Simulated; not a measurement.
In PBEsol (plane waves, PAW), ZrRu in the CsCl type structure (Pm-3m) relaxes to a = 3.232 Å. Against the elements it lies at -634 meV/atom, with no fitted shifts.

Electronic character: metallic (no gap). Gap from PBEsol with spin–orbit coupling: none (metallic).

The bulk modulus is 200 GPa. The relaxed-ion elastic constants in GPa are C11 = 351, C12 = 122, C44 = 67.7. The elastic constants imply a Debye temperature near 386 K. Bader charges are Ru -1.38, Zr +1.38 e.

Measured, for comparison: ΔH_f (eV/atom) -0.71 [room temperature; 298 K; as given in Amanda Wang, Ryan Kingsbury, Matthew McDermott et al., Scientific Reports (2021), doi:10.1038/s41598-021-94550-5] against -0.63. The calculation is for a static lattice.

The workflow started from an entry of the Crystallography Open Database (COD). Whether it is the stable phase at ambient conditions was not checked. Symmetry was held in the PBEsol relaxation; its stability against distortions is not shown here. The run is not spin-polarised. As this level gives no gap, shear constants depend on the k-mesh and smearing (Fermi–Dirac, 0.1 eV here). The references are the lowest solids computed at this level, not always the standard phases. Spin–orbit coupling is left out wherever it is not named.

Potentials: the later of the program's two PAW sets.
